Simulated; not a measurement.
# SiNH (singlet): SPW92, PBE, r2SCAN over a scan of the distance Si1–N2, 6-31G, part 2 of 3

Gaussian basis; 6-31G, all electrons in the functionals.

## Step 18: PBE, 2.150 Å

Contents of in.yaml:

```yaml
crystal:
  periodic: [false, false, false]
  atoms:
    - {symbol: Si, position_ang: [0.000000, 0.000000, 1.766539]}
    - {symbol: N, position_ang: [0.000000, 0.000000, -0.383461]}
    - {symbol: H, position_ang: [0.000000, 0.000000, -1.383077]}
basis:
  gaussian: {orbitals: 6-31G}
magnetization: {spin_polarized: true, initial_magnetization: 0}
hamiltonian: {xc: {name: PBE}}
output: {orbitals: {seedname: orbitals}}
```

On the command line:

```
> dft run in.yaml --threads 1 --pin off --events-out ev --progress --plain --max-ram 2393MiB
```

The log of the run, cut to the lines that bear on the results:

```text
Functional definition: PBE
  name "PBE"
  cite "Perdew, Burke & Ernzerhof, Phys. Rev. Lett. 77, 3865 (1996) doi:10.1103/PhysRevLett.77.3865"
  parent pbe
[...]
304 factors; integrals over basis functions are off by at most 3.0e-4 eV
[...]
mean field -9373.06349470 eV, -344.4537301397 hartree, gradient 9.2e-6 eV, S^2 0.346371; 4 other end points of the search recorded, 0 dependent functions left out
reference -9373.06351848 eV, -344.4537310135 hartree; 11, 11 occupied and 13, 13 virtual orbitals, 304 factors
Total energy: -9373.06351848 eV, -344.4537310135 hartree
```

Wall time 3.5 s (1 thread of AMD EPYC, shared host).

From the report: ⟨S²⟩ of the determinant 0.346 (pure singlet: 0.00).

From 1.546 Å: +263.1 kJ/mol.

## Step 19: PBE, 2.454 Å

Contents of in.yaml:

```yaml
crystal:
  periodic: [false, false, false]
  atoms:
    - {symbol: Si, position_ang: [0.000000, 0.000000, 1.969205]}
    - {symbol: N, position_ang: [0.000000, 0.000000, -0.484795]}
    - {symbol: H, position_ang: [0.000000, 0.000000, -1.484411]}
basis:
  gaussian: {orbitals: 6-31G}
magnetization: {spin_polarized: true, initial_magnetization: 0}
hamiltonian: {xc: {name: PBE}}
output: {orbitals: {seedname: orbitals}}
```

Launched as before.

The log of the run, cut to the lines that bear on the results:

```text
Functional definition: PBE
  name "PBE"
  cite "Perdew, Burke & Ernzerhof, Phys. Rev. Lett. 77, 3865 (1996) doi:10.1103/PhysRevLett.77.3865"
  parent pbe
[...]
304 factors; integrals over basis functions are off by at most 3.2e-4 eV
[...]
mean field -9371.61023470 eV, -344.4003238195 hartree, gradient 1.0e-5 eV, S^2 1.135091; 8 other end points of the search recorded, 0 dependent functions left out
reference -9371.61026152 eV, -344.4003248054 hartree; 11, 11 occupied and 13, 13 virtual orbitals, 304 factors
Total energy: -9371.61026152 eV, -344.4003248054 hartree
```

Run time: 6.5 s. Hardware: 1 thread of AMD EPYC, shared host.

From the report: ⟨S²⟩ of the determinant 1.135 (pure singlet: 0.00). The determinant is far from a pure spin state, so its energy mixes those of several spin states (harmless only where they are near-degenerate, as at dissociation).

From 1.546 Å: +403.3 kJ/mol.

## Step 20: PBE, 2.818 Å

Contents of in.yaml:

```yaml
crystal:
  periodic: [false, false, false]
  atoms:
    - {symbol: Si, position_ang: [0.000000, 0.000000, 2.211872]}
    - {symbol: N, position_ang: [0.000000, 0.000000, -0.606128]}
    - {symbol: H, position_ang: [0.000000, 0.000000, -1.605744]}
basis:
  gaussian: {orbitals: 6-31G}
magnetization: {spin_polarized: true, initial_magnetization: 0}
hamiltonian: {xc: {name: PBE}}
output: {orbitals: {seedname: orbitals}}
```

Launched as before.

The log of the run, cut to the lines that bear on the results:

```text
Functional definition: PBE
  name "PBE"
  cite "Perdew, Burke & Ernzerhof, Phys. Rev. Lett. 77, 3865 (1996) doi:10.1103/PhysRevLett.77.3865"
  parent pbe
[...]
304 factors; integrals over basis functions are off by at most 3.7e-4 eV
[...]
mean field -9370.64204074 eV, -344.3647433477 hartree, gradient 5.8e-6 eV, S^2 1.589961; 9 other end points of the search recorded, 0 dependent functions left out
reference -9370.64206769 eV, -344.3647443382 hartree; 11, 11 occupied and 13, 13 virtual orbitals, 304 factors
Total energy: -9370.64206769 eV, -344.3647443382 hartree
```

Run time: 7.5 s. Hardware: 1 thread of AMD EPYC, shared host.

From the report: ⟨S²⟩ of the determinant 1.590 (pure singlet: 0.00). The determinant is far from a pure spin state, so its energy mixes those of several spin states (harmless only where they are near-degenerate, as at dissociation).

From 1.546 Å: +496.8 kJ/mol.

## Step 21: PBE, 3.327 Å

Contents of in.yaml:

```yaml
crystal:
  periodic: [false, false, false]
  atoms:
    - {symbol: Si, position_ang: [0.000000, 0.000000, 2.551205]}
    - {symbol: N, position_ang: [0.000000, 0.000000, -0.775795]}
    - {symbol: H, position_ang: [0.000000, 0.000000, -1.775411]}
basis:
  gaussian: {orbitals: 6-31G}
magnetization: {spin_polarized: true, initial_magnetization: 0}
hamiltonian: {xc: {name: PBE}}
output: {orbitals: {seedname: orbitals}}
```

The command is unchanged.

The log of the run, cut to the lines that bear on the results:

```text
Functional definition: PBE
  name "PBE"
  cite "Perdew, Burke & Ernzerhof, Phys. Rev. Lett. 77, 3865 (1996) doi:10.1103/PhysRevLett.77.3865"
  parent pbe
[...]
304 factors; integrals over basis functions are off by at most 3.9e-4 eV
[...]
mean field -9370.05251065 eV, -344.3430785168 hartree, gradient 2.0e-5 eV, S^2 1.851549; 13 other end points of the search recorded, 0 dependent functions left out
reference -9370.05253945 eV, -344.3430795752 hartree; 11, 11 occupied and 13, 13 virtual orbitals, 304 factors
Total energy: -9370.05253945 eV, -344.3430795752 hartree
```

Wall time 7.5 s (1 thread of AMD EPYC, shared host).

From the report: ⟨S²⟩ of the determinant 1.852 (pure singlet: 0.00). The determinant is far from a pure spin state, so its energy mixes those of several spin states (harmless only where they are near-degenerate, as at dissociation).

From 1.546 Å: +553.6 kJ/mol.

## Step 22: PBE, 4.137 Å

Contents of in.yaml:

```yaml
crystal:
  periodic: [false, false, false]
  atoms:
    - {symbol: Si, position_ang: [0.000000, 0.000000, 3.091205]}
    - {symbol: N, position_ang: [0.000000, 0.000000, -1.045795]}
    - {symbol: H, position_ang: [0.000000, 0.000000, -2.045411]}
basis:
  gaussian: {orbitals: 6-31G}
magnetization: {spin_polarized: true, initial_magnetization: 0}
hamiltonian: {xc: {name: PBE}}
output: {orbitals: {seedname: orbitals}}
```

The command is unchanged.

The log of the run, cut to the lines that bear on the results:

```text
Functional definition: PBE
  name "PBE"
  cite "Perdew, Burke & Ernzerhof, Phys. Rev. Lett. 77, 3865 (1996) doi:10.1103/PhysRevLett.77.3865"
  parent pbe
[...]
304 factors; integrals over basis functions are off by at most 4.0e-4 eV
[...]
mean field -9369.78287153 eV, -344.3331694618 hartree, gradient 1.8e-6 eV, S^2 1.974958; 13 other end points of the search recorded, 0 dependent functions left out
reference -9369.78290256 eV, -344.3331706022 hartree; 11, 11 occupied and 13, 13 virtual orbitals, 304 factors
Total energy: -9369.78290256 eV, -344.3331706022 hartree
```

It took 9.5 s on 1 thread of AMD EPYC, shared host.

From the report: ⟨S²⟩ of the determinant 1.975 (pure singlet: 0.00). The determinant is far from a pure spin state, so its energy mixes those of several spin states (harmless only where they are near-degenerate, as at dissociation).

From 1.546 Å: +579.7 kJ/mol.

## Step 23: PBE, 5.242 Å

Contents of in.yaml:

```yaml
crystal:
  periodic: [false, false, false]
  atoms:
    - {symbol: Si, position_ang: [0.000000, 0.000000, -3.827872]}
    - {symbol: N, position_ang: [0.000000, 0.000000, 1.414128]}
    - {symbol: H, position_ang: [0.000000, 0.000000, 2.413744]}
basis:
  gaussian: {orbitals: 6-31G}
magnetization: {spin_polarized: true, initial_magnetization: 0}
hamiltonian: {xc: {name: PBE}}
output: {orbitals: {seedname: orbitals}}
```

Same command.

The log of the run, cut to the lines that bear on the results:

```text
Functional definition: PBE
  name "PBE"
  cite "Perdew, Burke & Ernzerhof, Phys. Rev. Lett. 77, 3865 (1996) doi:10.1103/PhysRevLett.77.3865"
  parent pbe
[...]
304 factors; integrals over basis functions are off by at most 4.1e-4 eV
[...]
mean field -9369.70560575 eV, -344.3303299969 hartree, gradient 6.1e-6 eV, S^2 2.002388; 11 other end points of the search recorded, 0 dependent functions left out
reference -9369.70563704 eV, -344.3303311465 hartree; 11, 11 occupied and 13, 13 virtual orbitals, 304 factors
Total energy: -9369.70563704 eV, -344.3303311465 hartree
```

It took 9.5 s on 1 thread of AMD EPYC, shared host.

From the report: ⟨S²⟩ of the determinant 2.002 (pure singlet: 0.00). The determinant is far from a pure spin state, so its energy mixes those of several spin states (harmless only where they are near-degenerate, as at dissociation).

From 1.546 Å: +587.1 kJ/mol.

## Step 24: r2SCAN, 1.258 Å

Contents of in.yaml:

```yaml
crystal:
  periodic: [false, false, false]
  atoms:
    - {symbol: Si, position_ang: [0.000000, 0.000000, 1.171872]}
    - {symbol: N, position_ang: [0.000000, 0.000000, -0.086128]}
    - {symbol: H, position_ang: [0.000000, 0.000000, -1.085744]}
basis:
  gaussian: {orbitals: 6-31G}
hamiltonian: {xc: {name: r2SCAN}}
```

Launched as before.

The log of the run, cut to the lines that bear on the results:

```text
Functional definition: r2SCAN
  name "r2SCAN"
  cite "Furness, Kaplan, Ning, Perdew & Sun, J. Phys. Chem. Lett. 11, 8208 (2020) doi:10.1021/acs.jpclett.0c02405"
  cite "Furness, Kaplan, Ning, Perdew & Sun, J. Phys. Chem. Lett. 11, 9248 (2020) doi:10.1021/acs.jpclett.0c03077"
  parent r2scan
[...]
309 factors; integrals over basis functions are off by at most 2.1e-4 eV
[...]
mean field -9374.77055360 eV, -344.5164633971 hartree, gradient 4.6e-5 eV, S^2 0.000000; 0 other end points of the search recorded, 0 dependent functions left out
reference -9374.77056036 eV, -344.5164636453 hartree; 11, 11 occupied and 13, 13 virtual orbitals, 309 factors
Total energy: -9374.77056036 eV, -344.5164636453 hartree
```

It took 1.9 s on 1 thread of AMD EPYC, shared host.

## Step 25: r2SCAN, 1.421 Å

Contents of in.yaml:

```yaml
crystal:
  periodic: [false, false, false]
  atoms:
    - {symbol: Si, position_ang: [0.000000, 0.000000, 1.280539]}
    - {symbol: N, position_ang: [0.000000, 0.000000, -0.140461]}
    - {symbol: H, position_ang: [0.000000, 0.000000, -1.140077]}
basis:
  gaussian: {orbitals: 6-31G}
hamiltonian: {xc: {name: r2SCAN}}
```

The command is unchanged.

The log of the run, cut to the lines that bear on the results:

```text
Functional definition: r2SCAN
  name "r2SCAN"
  cite "Furness, Kaplan, Ning, Perdew & Sun, J. Phys. Chem. Lett. 11, 8208 (2020) doi:10.1021/acs.jpclett.0c02405"
  cite "Furness, Kaplan, Ning, Perdew & Sun, J. Phys. Chem. Lett. 11, 9248 (2020) doi:10.1021/acs.jpclett.0c03077"
  parent r2scan
[...]
307 factors; integrals over basis functions are off by at most 2.3e-4 eV
[...]
mean field -9378.93071472 eV, -344.6693464983 hartree, gradient 1.4e-6 eV, S^2 0.000000; 0 other end points of the search recorded, 0 dependent functions left out
reference -9378.93072151 eV, -344.6693467477 hartree; 11, 11 occupied and 13, 13 virtual orbitals, 307 factors
Total energy: -9378.93072151 eV, -344.6693467477 hartree
```

Wall time 2.6 s (1 thread of AMD EPYC, shared host).

## Step 26: r2SCAN, 1.546 Å

Contents of in.yaml:

```yaml
crystal:
  periodic: [false, false, false]
  atoms:
    - {symbol: Si, position_ang: [0.000000, 0.000000, -1.363630]}
    - {symbol: N, position_ang: [0.000000, 0.000000, 0.182007]}
    - {symbol: H, position_ang: [0.000000, 0.000000, 1.181623]}
basis:
  gaussian: {orbitals: 6-31G}
hamiltonian: {xc: {name: r2SCAN}}
output: {forces: true}
```

Same command.

The log of the run, cut to the lines that bear on the results:

```text
Functional definition: r2SCAN
  name "r2SCAN"
  cite "Furness, Kaplan, Ning, Perdew & Sun, J. Phys. Chem. Lett. 11, 8208 (2020) doi:10.1021/acs.jpclett.0c02405"
  cite "Furness, Kaplan, Ning, Perdew & Sun, J. Phys. Chem. Lett. 11, 9248 (2020) doi:10.1021/acs.jpclett.0c03077"
  parent r2scan
[...]
305 factors; integrals over basis functions are off by at most 2.4e-4 eV
[...]
reference -9379.88525226 eV, -344.7044251061 hartree; 11, 11 occupied and 13, 13 virtual orbitals, 305 factors
Total energy: -9379.88525226 eV, -344.7044251061 hartree
Atom 0 at     0.000000     0.000000    -1.363630 Å, force     0.000000    -0.000000    -2.873016 eV/Å
Atom 1 at     0.000000     0.000000     0.182007 Å, force    -0.000000     0.000000     2.719514 eV/Å
Atom 2 at     0.000000     0.000000     1.181623 Å, force     0.000000    -0.000000     0.153502 eV/Å
Dipole moment:    -0.000000    -0.000000     0.114692 e Å
```

It took 2.6 s on 1 thread of AMD EPYC, shared host.

## Step 27: r2SCAN, 1.666 Å

Contents of in.yaml:

```yaml
crystal:
  periodic: [false, false, false]
  atoms:
    - {symbol: Si, position_ang: [0.000000, 0.000000, -1.443872]}
    - {symbol: N, position_ang: [0.000000, 0.000000, 0.222128]}
    - {symbol: H, position_ang: [0.000000, 0.000000, 1.221744]}
basis:
  gaussian: {orbitals: 6-31G}
magnetization: {spin_polarized: true, initial_magnetization: 0}
hamiltonian: {xc: {name: r2SCAN}}
```

Launched as before.

The log of the run, cut to the lines that bear on the results:

```text
Functional definition: r2SCAN
  name "r2SCAN"
  cite "Furness, Kaplan, Ning, Perdew & Sun, J. Phys. Chem. Lett. 11, 8208 (2020) doi:10.1021/acs.jpclett.0c02405"
  cite "Furness, Kaplan, Ning, Perdew & Sun, J. Phys. Chem. Lett. 11, 9248 (2020) doi:10.1021/acs.jpclett.0c03077"
  parent r2scan
[...]
304 factors; integrals over basis functions are off by at most 2.6e-4 eV
[...]
mean field -9379.85828580 eV, -344.7034341069 hartree, gradient 1.7e-5 eV, S^2 0.000000; 0 other end points of the search recorded, 0 dependent functions left out
reference -9379.85829422 eV, -344.7034344164 hartree; 11, 11 occupied and 13, 13 virtual orbitals, 304 factors
Total energy: -9379.85829422 eV, -344.7034344164 hartree
```

Wall time 2.8 s (1 thread of AMD EPYC, shared host).

From the report: ⟨S²⟩ of the determinant 0.000 (pure singlet: 0.00).

From 1.546 Å: +2.6 kJ/mol.

## Step 28: r2SCAN, 1.872 Å

Contents of in.yaml:

```yaml
crystal:
  periodic: [false, false, false]
  atoms:
    - {symbol: Si, position_ang: [0.000000, 0.000000, 1.581205]}
    - {symbol: N, position_ang: [0.000000, 0.000000, -0.290795]}
    - {symbol: H, position_ang: [0.000000, 0.000000, -1.290411]}
basis:
  gaussian: {orbitals: 6-31G}
magnetization: {spin_polarized: true, initial_magnetization: 0}
hamiltonian: {xc: {name: r2SCAN}}
output: {forces: true}
```

Launched as before.

The log of the run, cut to the lines that bear on the results:

```text
Functional definition: r2SCAN
  name "r2SCAN"
  cite "Furness, Kaplan, Ning, Perdew & Sun, J. Phys. Chem. Lett. 11, 8208 (2020) doi:10.1021/acs.jpclett.0c02405"
  cite "Furness, Kaplan, Ning, Perdew & Sun, J. Phys. Chem. Lett. 11, 9248 (2020) doi:10.1021/acs.jpclett.0c03077"
  parent r2scan
[...]
304 factors; integrals over basis functions are off by at most 3.0e-4 eV
[...]
reference -9378.78944546 eV, -344.6641549490 hartree; 11, 11 occupied and 13, 13 virtual orbitals, 304 factors
Total energy: -9378.78944546 eV, -344.6641549490 hartree
Atom 0 at     0.000000     0.000000     1.581205 Å, force    -0.000000     0.000000    -6.781904 eV/Å
Atom 1 at     0.000000     0.000000    -0.290795 Å, force     0.000000    -0.000000     7.493036 eV/Å
Atom 2 at     0.000000     0.000000    -1.290411 Å, force    -0.000000     0.000000    -0.711132 eV/Å
Dipole moment:     0.000000    -0.000000     0.057993 e Å
```

Run time: 3.8 s. Hardware: 1 thread of AMD EPYC, shared host.

From the report: ⟨S²⟩ of the determinant 0.000 (pure singlet: 0.00).

From 1.546 Å: +105.7 kJ/mol.

## Step 29: r2SCAN, 2.150 Å

Contents of in.yaml:

```yaml
crystal:
  periodic: [false, false, false]
  atoms:
    - {symbol: Si, position_ang: [0.000000, 0.000000, 1.766539]}
    - {symbol: N, position_ang: [0.000000, 0.000000, -0.383461]}
    - {symbol: H, position_ang: [0.000000, 0.000000, -1.383077]}
basis:
  gaussian: {orbitals: 6-31G}
magnetization: {spin_polarized: true, initial_magnetization: 0}
hamiltonian: {xc: {name: r2SCAN}}
output: {forces: true}
```

Same command.

The log of the run:

```text
Functional definition: r2SCAN
  name "r2SCAN"
  cite "Furness, Kaplan, Ning, Perdew & Sun, J. Phys. Chem. Lett. 11, 8208 (2020) doi:10.1021/acs.jpclett.0c02405"
  cite "Furness, Kaplan, Ning, Perdew & Sun, J. Phys. Chem. Lett. 11, 9248 (2020) doi:10.1021/acs.jpclett.0c03077"
  parent r2scan
  parameter k0 = 0.174
  parameter k1 = 0.065
  parameter a1 = 4.9479
  exchange = r2scan_x(k0 = k0, k1 = k1, a1 = a1)
  correlation = r2scan_c
304 factors; integrals over basis functions are off by at most 3.0e-4 eV
mean field evaluation 1: about -9357.6278 eV, gradient 5.6e1 eV
mean field evaluation 2: about -9229.2652 eV, gradient 9.3e1 eV
mean field evaluation 4: about -9349.0440 eV, gradient 6.3e1 eV
mean field evaluation 8: about -9360.6708 eV, gradient 4.3e1 eV
mean field evaluation 16: about -9376.7636 eV, gradient 2.0e-5 eV
mean field evaluation 32: about -9373.6939 eV, gradient 2.3e1 eV
mean field evaluation 64: about -9369.1054 eV, gradient 1.1e1 eV
mean field -9376.97980858 eV, -344.5976520201 hartree, gradient 1.8e-5 eV, S^2 0.771243; 4 other end points of the search recorded, 0 dependent functions left out
the calculation of the forces begins
reference -9376.97981769 eV, -344.5976523548 hartree; 11, 11 occupied and 13, 13 virtual orbitals, 304 factors
Total energy: -9376.97981769 eV, -344.5976523548 hartree
Atom 0 at     0.000000     0.000000     1.766539 Å, force    -0.000000    -0.000000    -5.528362 eV/Å
Atom 1 at     0.000000     0.000000    -0.383461 Å, force     0.000000     0.000000     6.766143 eV/Å
Atom 2 at     0.000000     0.000000    -1.383077 Å, force    -0.000000    -0.000000    -1.237781 eV/Å
Dipole moment:     0.000000     0.000000    -0.029227 e Å
```

Run time: 9 s. Hardware: 1 thread of AMD EPYC, shared host.

From the report: ⟨S²⟩ of the determinant 0.771 (pure singlet: 0.00). The determinant is far from a pure spin state, so its energy mixes those of several spin states (harmless only where they are near-degenerate, as at dissociation).

From 1.546 Å: +280.3 kJ/mol.

## Step 30: r2SCAN, 2.454 Å

Contents of in.yaml:

```yaml
crystal:
  periodic: [false, false, false]
  atoms:
    - {symbol: Si, position_ang: [0.000000, 0.000000, 1.969205]}
    - {symbol: N, position_ang: [0.000000, 0.000000, -0.484795]}
    - {symbol: H, position_ang: [0.000000, 0.000000, -1.484411]}
basis:
  gaussian: {orbitals: 6-31G}
magnetization: {spin_polarized: true, initial_magnetization: 0}
hamiltonian: {xc: {name: r2SCAN}}
output: {forces: true}
```

The command is unchanged.

The log of the run:

```text
Functional definition: r2SCAN
  name "r2SCAN"
  cite "Furness, Kaplan, Ning, Perdew & Sun, J. Phys. Chem. Lett. 11, 8208 (2020) doi:10.1021/acs.jpclett.0c02405"
  cite "Furness, Kaplan, Ning, Perdew & Sun, J. Phys. Chem. Lett. 11, 9248 (2020) doi:10.1021/acs.jpclett.0c03077"
  parent r2scan
  parameter k0 = 0.174
  parameter k1 = 0.065
  parameter a1 = 4.9479
  exchange = r2scan_x(k0 = k0, k1 = k1, a1 = a1)
  correlation = r2scan_c
304 factors; integrals over basis functions are off by at most 3.2e-4 eV
mean field evaluation 1: about -9350.0602 eV, gradient 5.9e1 eV
mean field evaluation 2: about -9205.2023 eV, gradient 9.0e1 eV
mean field evaluation 4: about -9314.3386 eV, gradient 7.4e1 eV
mean field evaluation 8: about -9352.9143 eV, gradient 4.7e1 eV
mean field evaluation 16: about -9374.7700 eV, gradient 8.6e-6 eV
mean field evaluation 32: about -9375.0154 eV, gradient 2.1e0 eV
mean field evaluation 64: about -9375.6532 eV, gradient 6.8e-2 eV
mean field evaluation 96: about -9374.2580 eV, gradient 4.5e-4 eV
mean field -9375.65320790 eV, -344.5489003444 hartree, gradient 1.2e-5 eV, S^2 1.381735; 11 other end points of the search recorded, 0 dependent functions left out
the calculation of the forces begins
reference -9375.65321701 eV, -344.5489006790 hartree; 11, 11 occupied and 13, 13 virtual orbitals, 304 factors
Total energy: -9375.65321701 eV, -344.5489006790 hartree
Atom 0 at     0.000000     0.000000     1.969205 Å, force     0.000000     0.000000    -3.274395 eV/Å
Atom 1 at     0.000000     0.000000    -0.484795 Å, force    -0.000000    -0.000000     4.973536 eV/Å
Atom 2 at     0.000000     0.000000    -1.484411 Å, force     0.000000     0.000000    -1.699141 eV/Å
Dipole moment:    -0.000000    -0.000000    -0.153348 e Å
```

Run time: 14 s. Hardware: 1 thread of AMD EPYC, shared host.

From the report: ⟨S²⟩ of the determinant 1.382 (pure singlet: 0.00). The determinant is far from a pure spin state, so its energy mixes those of several spin states (harmless only where they are near-degenerate, as at dissociation).

From 1.546 Å: +408.3 kJ/mol.

## Step 31: r2SCAN, 2.818 Å

Contents of in.yaml:

```yaml
crystal:
  periodic: [false, false, false]
  atoms:
    - {symbol: Si, position_ang: [0.000000, 0.000000, 2.211872]}
    - {symbol: N, position_ang: [0.000000, 0.000000, -0.606128]}
    - {symbol: H, position_ang: [0.000000, 0.000000, -1.605744]}
basis:
  gaussian: {orbitals: 6-31G}
magnetization: {spin_polarized: true, initial_magnetization: 0}
hamiltonian: {xc: {name: r2SCAN}}
```

The command is unchanged.

The log of the run, cut to the lines that bear on the results:

```text
Functional definition: r2SCAN
  name "r2SCAN"
  cite "Furness, Kaplan, Ning, Perdew & Sun, J. Phys. Chem. Lett. 11, 8208 (2020) doi:10.1021/acs.jpclett.0c02405"
  cite "Furness, Kaplan, Ning, Perdew & Sun, J. Phys. Chem. Lett. 11, 9248 (2020) doi:10.1021/acs.jpclett.0c03077"
  parent r2scan
[...]
304 factors; integrals over basis functions are off by at most 3.7e-4 eV
[...]
mean field -9374.82203040 eV, -344.5183551346 hartree, gradient 5.6e-6 eV, S^2 1.749289; 14 other end points of the search recorded, 0 dependent functions left out
reference -9374.82203938 eV, -344.5183554647 hartree; 11, 11 occupied and 13, 13 virtual orbitals, 304 factors
Total energy: -9374.82203938 eV, -344.5183554647 hartree
```

It took 15 s on 1 thread of AMD EPYC, shared host.

From the report: ⟨S²⟩ of the determinant 1.749 (pure singlet: 0.00). The determinant is far from a pure spin state, so its energy mixes those of several spin states (harmless only where they are near-degenerate, as at dissociation).

From 1.546 Å: +488.5 kJ/mol.

(Part 2 of 3 ends here.)
